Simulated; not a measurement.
# OF2 (singlet): one geometry, many settings at a displaced geometry (v2)

Aim: run OF2 (singlet) at one geometry under a spread of methods and options, and see what each costs and gives.

Program: an electronic-structure code, Gaussian basis. Level of theory: the settings change from run to run. These are calculated values, not measurements.

15 further runs of the same task are left out: 4 that didn't finish, 11 set aside as unsound or not needed.

### 1 The geometry

The geometry is a PBE0/def2-TZVP stationary point (not a proven minimum) with its atoms shifted at random (size 0.100 Å).

3 atoms, charge 0, spin multiplicity 1.

Atoms are counted from 1 here; the program's logs count them from 0.

Bond lengths: F1–O2 1.387 Å, O2–F3 1.409 Å. Angles: F1–O2–F3 102.0°.

### 2 CASSCF(2,2)/cc-pVDZ

The input, in.yaml:

```yaml
crystal:
  periodic: [false, false, false]
  atoms:
    - {symbol: F, position_ang: [0.079905, -0.246157, 1.082674]}
    - {symbol: O, position_ang: [-0.084969, 0.613154, 0.006957]}
    - {symbol: F, position_ang: [-0.008349, -0.270207, -1.088533]}
basis:
  gaussian: {orbitals: cc-pVDZ}
correlation: {active_space: {window: {electrons: 2, orbitals: 2}, states: [{multiplicity: 1, weights: [0.5, 1]}, {multiplicity: 3, weights: [1]}], root: 1}}
output: {forces: true}
```

On the command line:

```sh
$ dft run in.yaml --threads 1 --pin off --events-out ev --progress --plain --max-ram 2393MiB
```

Output:

```text
Functional definition: HF
  name "HF"
  cite "Fock, Z. Phys. 61, 126 (1930) doi:10.1007/BF01340294"
  parent pbe
  exchange = exact_x
  correlation = 0
702 factors; integrals over basis functions are off by at most 1.4e-7 eV
mean field evaluation 1: about -7439.1170 eV, gradient 3.5e1 eV
mean field evaluation 2: about -7439.1232 eV, gradient 3.5e1 eV
mean field evaluation 4: about -7441.3061 eV, gradient 3.5e0 eV
mean field evaluation 8: about -7441.3523 eV, gradient 1.2e-1 eV
mean field -7441.35240373 eV, -273.4646569072 hartree, gradient 1.6e-6 eV, S^2 0.000000; 0 other end points of the search recorded, 0 dependent functions left out
reference -7441.35240373 eV, -273.4646569072 hartree; 13, 13 occupied and 29, 29 virtual orbitals, 702 factors
state -7440.44213018 eV, -273.4312049713 hartree
state -7436.31212225 eV, -273.2794299793 hartree
state -7437.91937700 eV, -273.3384955018 hartree
the calculation of the forces begins
Total energy: -7436.31212225 eV, -273.2794299793 hartree
Atom 0 at     0.079905    -0.246157     1.082674 Å, force    -0.360497     2.050801    -1.785388 eV/Å
Atom 1 at    -0.084969     0.613154     0.006957 Å, force    -0.501437     8.256478    15.328432 eV/Å
Atom 2 at    -0.008349    -0.270207    -1.088533 Å, force     0.861934   -10.307279   -13.543045 eV/Å
Dipole moment:    -0.021885     0.207377     0.164786 e Å
```

Wall time 3.3 s (1 thread of Intel Xeon at 2.50GHz, shared host).

From the report: 4 determinants; active occupations (of the averaged states) 1.20, 0.80.

### 3 BCCD on RHF/cc-pVDZ

The input, in.yaml:

```yaml
crystal:
  periodic: [false, false, false]
  atoms:
    - {symbol: F, position_ang: [0.079905, -0.246157, 1.082674]}
    - {symbol: O, position_ang: [-0.084969, 0.613154, 0.006957]}
    - {symbol: F, position_ang: [-0.008349, -0.270207, -1.088533]}
basis:
  gaussian: {orbitals: cc-pVDZ}
magnetization: {spin_polarized: false}
correlation: {method: bccd, electrons: outside_noble_gas}
accuracy: high
```

Launched as before.

Output, shortened:

```text
Functional definition: HF
  name "HF"
  cite "Fock, Z. Phys. 61, 126 (1930) doi:10.1007/BF01340294"
  parent pbe
[...]
815 factors; integrals over basis functions are off by at most 2.7e-9 eV
[...]
mean field -7441.35240382 eV, -273.4646569104 hartree, gradient 2.6e-8 eV, S^2 0.000000; 0 other end points of the search recorded, 0 dependent functions left out; unrestricted orbitals would lower it
3 core orbitals not correlated: weight in the atoms' cores, before any rotation towards them, 1.000 or more for the frozen orbitals, at most 0.000 for the correlated occupied ones
reference -7441.35240382 eV, -273.4646569104 hartree; 10, 10 occupied and 29, 29 virtual orbitals, 815 factors
second order -15.77842429 eV of doubles, -0.00000000 eV of singles
cycle   1  -15.49881456 eV  change    2.8e-1 eV  update   9.0e-2
[...]
cycle  26  -16.03182600 eV  change  -3.3e-10 eV  update  9.1e-10
Total energy: -7457.38422981 eV, -274.0538156491 hartree
```

Run time: 5.5 s. Hardware: 1 thread of Intel Xeon at 2.50GHz, shared host.

From the report: correlation -16.0318 eV; largest double amplitude 0.08.

### 4 CCSD/cc-pVDZ

Edit in.yaml of step 3 so:

```diff
@@ -9,3 +9,4 @@
 magnetization: {spin_polarized: false}
-correlation: {method: bccd, electrons: outside_noble_gas}
-accuracy: high
+hamiltonian: {xc: {name: r2SCAN}}
+correlation: {method: ccsd, electrons: all}
+scf: {lower_state_search: off}
```

Launched as before.

Output, shortened:

```text
Functional definition: r2SCAN
  name "r2SCAN"
  cite "Furness, Kaplan, Ning, Perdew & Sun, J. Phys. Chem. Lett. 11, 8208 (2020) doi:10.1021/acs.jpclett.0c02405"
  cite "Furness, Kaplan, Ning, Perdew & Sun, J. Phys. Chem. Lett. 11, 9248 (2020) doi:10.1021/acs.jpclett.0c03077"
  parent r2scan
[...]
396 factors; integrals over basis functions are off by at most 9.8e-4 eV
[...]
mean field -7471.14592108 eV, -274.5595484751 hartree, gradient 5.1e-6 eV, S^2 0.000000; 0 other end points of the search recorded, 0 dependent functions left out
reference -7440.61135117 eV, -273.4374237281 hartree; 13, 13 occupied and 29, 29 virtual orbitals, 396 factors
second order -16.94222595 eV of doubles, -0.58417729 eV of singles
cycle   1  -16.10715893 eV  change     1.4e0 eV  update   1.2e-1
[...]
cycle  10  -16.89268826 eV  change   -2.8e-5 eV  update   1.7e-5
Total energy: -7457.50403944 eV, -274.0582185716 hartree
Checks for a lower state left out: stability, starts, cluster_reference, orbital_swaps, neighbouring_geometries, increment
```

Wall time 3.5 s (1 thread of Intel Xeon at 2.50GHz, shared host).

From the report: correlation -16.8927 eV; T1 0.012; largest double amplitude 0.08. The orbitals are Kohn-Sham ones, so correlation energy and T1 don't compare with those on Hartree-Fock orbitals.

### 5 CCSD on RHF/6-31G

Edit in.yaml of step 4 so:

```diff
@@ -7,6 +7,5 @@
 basis:
-  gaussian: {orbitals: cc-pVDZ}
+  gaussian: {orbitals: 6-31G}
 magnetization: {spin_polarized: false}
-hamiltonian: {xc: {name: r2SCAN}}
-correlation: {method: ccsd, electrons: all}
-scf: {lower_state_search: off}
+correlation: {method: ccsd, electrons: all, diis_vectors: 2}
+output: {forces: true}
```

Same command.

Output, shortened:

```text
Functional definition: HF
  name "HF"
  cite "Fock, Z. Phys. 61, 126 (1930) doi:10.1007/BF01340294"
  parent pbe
[...]
233 factors; integrals over basis functions are off by at most 1.2e-4 eV
[...]
mean field -7439.07613852 eV, -273.3810057037 hartree, gradient 2.0e-6 eV, S^2 0.000000; 0 other end points of the search recorded, 0 dependent functions left out; unrestricted orbitals would lower it
reference -7439.07613852 eV, -273.3810057037 hartree; 13, 13 occupied and 14, 14 virtual orbitals, 233 factors
second order -10.75842446 eV of doubles, -0.00000000 eV of singles
cycle   1  -10.31162649 eV  change    4.5e-1 eV  update   8.9e-2
[...]
cycle  15  -10.85242550 eV  change   -1.5e-6 eV  update   3.2e-6
[...]
Total energy: -7449.92856402 eV, -273.7798249849 hartree
Atom 0 at     0.079905    -0.246157     1.082674 Å, force     0.488119    -2.430484     3.559007 eV/Å
Atom 1 at    -0.084969     0.613154     0.006957 Å, force    -0.639452     4.419576    -0.589882 eV/Å
Atom 2 at    -0.008349    -0.270207    -1.088533 Å, force     0.151334    -1.989092    -2.969126 eV/Å
Dipole moment:    -0.006907     0.051886     0.007299 e Å
```

Run time: 2.5 s. Hardware: 1 thread of Intel Xeon at 2.50GHz, shared host.

From the report: correlation -10.8524 eV; T1 0.013; largest double amplitude 0.08.

### 6 CISD/cc-pVDZ

The input, in.yaml:

```yaml
crystal:
  periodic: [false, false, false]
  atoms:
    - {symbol: F, position_ang: [0.079905, -0.246157, 1.082674]}
    - {symbol: O, position_ang: [-0.084969, 0.613154, 0.006957]}
    - {symbol: F, position_ang: [-0.008349, -0.270207, -1.088533]}
basis:
  gaussian: {orbitals: cc-pVDZ}
hamiltonian: {pseudopotentials: {relativity: scalar}}
correlation: {active_space: {ras: {orbitals: [13, 0, 29], electrons: 26, max_holes: 2, max_particles: 2}, fixed_orbitals: true}}
```

The command is unchanged.

Output:

```text
Functional definition: HF
  name "HF"
  cite "Fock, Z. Phys. 61, 126 (1930) doi:10.1007/BF01340294"
  parent pbe
  exchange = exact_x
  correlation = 0
396 factors; integrals over basis functions are off by at most 9.8e-4 eV
mean field evaluation 1: about -7444.8580 eV, gradient 3.5e1 eV
mean field evaluation 2: about -7444.8641 eV, gradient 3.5e1 eV
mean field evaluation 4: about -7447.0486 eV, gradient 3.5e0 eV
mean field evaluation 8: about -7447.0951 eV, gradient 1.2e-1 eV
mean field -7447.09513343 eV, -273.6756983312 hartree, gradient 1.6e-6 eV, S^2 0.000000; 0 other end points of the search recorded, 0 dependent functions left out
reference -7447.09513343 eV, -273.6756983312 hartree; 13, 13 occupied and 29, 29 virtual orbitals, 396 factors
state -7461.68048105 eV, -274.2116999700 hartree
Total energy: -7461.68048105 eV, -274.2116999700 hartree
Relativity: scalar
```

Run time: 20 s. Hardware: 1 thread of Intel Xeon at 2.50GHz, shared host.

From the report: 106,980 determinants.

### 7 CCSD(T) on RHF/cc-pVDZ

The input, in.yaml:

```yaml
crystal:
  periodic: [false, false, false]
  atoms:
    - {symbol: F, position_ang: [0.079905, -0.246157, 1.082674]}
    - {symbol: O, position_ang: [-0.084969, 0.613154, 0.006957]}
    - {symbol: F, position_ang: [-0.008349, -0.270207, -1.088533]}
basis:
  gaussian: {orbitals: cc-pVDZ}
magnetization: {spin_polarized: false}
correlation: {method: ccsd_t, electrons: valence, diis_vectors: 2}
output: {forces: true}
```

Launched as before.

Output, shortened:

```text
Functional definition: HF
  name "HF"
  cite "Fock, Z. Phys. 61, 126 (1930) doi:10.1007/BF01340294"
  parent pbe
[...]
396 factors; integrals over basis functions are off by at most 9.8e-4 eV
[...]
mean field -7441.35227906 eV, -273.4646523257 hartree, gradient 1.6e-6 eV, S^2 0.000000; 0 other end points of the search recorded, 0 dependent functions left out; unrestricted orbitals would lower it
3 core orbitals not correlated: weight in the atoms' cores, before any rotation towards them, 1.000 or more for the frozen orbitals, at most 0.000 for the correlated occupied ones
reference -7441.35227906 eV, -273.4646523257 hartree; 10, 10 occupied and 29, 29 virtual orbitals, 396 factors
second order -15.77837398 eV of doubles, -0.00000000 eV of singles
cycle   1  -15.49365131 eV  change    2.8e-1 eV  update   9.0e-2
[...]
cycle  14  -16.06998434 eV  change   -6.5e-8 eV  update   6.1e-6
perturbative correction -0.42551209 eV, -0.0156372809 hartree
[...]
Total energy: -7457.84777549 eV, -274.0708506383 hartree
Atom 0 at     0.079905    -0.246157     1.082674 Å, force     0.148025    -0.701761     1.195650 eV/Å
Atom 1 at    -0.084969     0.613154     0.006957 Å, force    -0.169427     1.098563    -0.395033 eV/Å
Atom 2 at    -0.008349    -0.270207    -1.088533 Å, force     0.021401    -0.396802    -0.800617 eV/Å
Dipole moment:    -0.008076     0.060994     0.009615 e Å
```

It took 6 s on 1 thread of Intel Xeon at 2.50GHz, shared host.

From the report: correlation -16.4955 eV; T1 0.014; largest double amplitude 0.08.

### 8 The runs in one table

| level | correlated | functions | energy (eV) | time |
| --- | --- | --- | --- | --- |
| CASSCF(2,2)/cc-pVDZ (excited root 1 of an average) |  | 42 | -7436.3121 | 3.3 s |
| BCCD on RHF/cc-pVDZ | outside noble gas | 42 | -7457.3842 | 5.5 s |
| CCSD/cc-pVDZ (on r2SCAN orbitals) | all | 42 | -7457.5040 | 3.5 s |
| CCSD on RHF/6-31G | all | 27 | -7449.9286 | 2.5 s |
| CISD/cc-pVDZ (relativity set) | all | 42 | -7461.6805 | 20 s |
| CCSD(T) on RHF/cc-pVDZ | valence | 42 | -7457.8478 | 6 s |

### 9 What came out

| quantity | value |
| --- | --- |
| runs | 6 |
| quickest | CCSD on RHF/6-31G, 2.5 s |
| slowest | CISD/cc-pVDZ (relativity set), 20 s |

**Reading.** Total energies in different bases, with other cores or another treatment of relativity can't be set against each other. CISD/cc-pVDZ (relativity set) took 8 times as long as CCSD on RHF/6-31G; the jobs differ in more than the method.
